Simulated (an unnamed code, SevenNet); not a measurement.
2H MoSe2: properties by level of theory

Reference values: lattice constant a 3.289 Å (measured, 300 K, not corrected to a static lattice; as tabulated in arXiv:1605.07067); lattice parameter c 12.927 Å (measured, 300 K, not corrected to a static lattice; as tabulated in arXiv:1605.07067).

```
level (code)    equilibrium lattice constant a (Å)  c axis length (Å)
--------------  ----------------------------------  -----------------
SevenNet-0                                   3.327             14.701
LDA (unnamed code)                                 3.248             12.742
PBE (unnamed code)                                 3.321             15.036
rVV10 (unnamed code)                                   …                  …
HSE06 (unnamed code)                               3.282             14.597
```

What belongs in the gaps?


- rVV10 (unnamed code), equilibrium lattice constant a (Å): 3.356
- rVV10 (unnamed code), c axis length (Å): 13.121

Differences from the reference values (errors of the level alone only where the reference is corrected to a static lattice):

```csv
level,lattice constant a (%),lattice parameter c (%)
SevenNet-0,+1.16,+13.7
LDA,-1.25,-1.43
PBE,+0.97,+16.3
rVV10,+2.04,+1.50
HSE06,-0.21,+12.9
```

Nearest: lattice constant a, not ranked (reference at room or unstated temperature); lattice parameter c, not ranked (reference at room or unstated temperature).

Machine-learned potentials (SevenNet-0) are trained on DFT data: a solid inside that data is no test of them.

Caveats: LDA has no dispersion term either, though it tends to give short spacings of layers, chains or molecules (LDA); for a layered or molecular solid the relaxed cell lies over 5 % above the published volume, where the minimum can be shallow (SevenNet-0, PBE, HSE06); the cell comes from a level without a dispersion term, which matters for the spacing of layers, chains or molecules (PBE, HSE06). The unnamed code's density-functional and Hartree–Fock values are scalar-relativistic unless marked +SOC, with PAW data made under PBE.

The crystal itself was run without spin with LDA, PBE, HSE06; a magnetic state was not tried in these runs.

Differences are worked out from the printed values.

Computed values are for the static lattice.
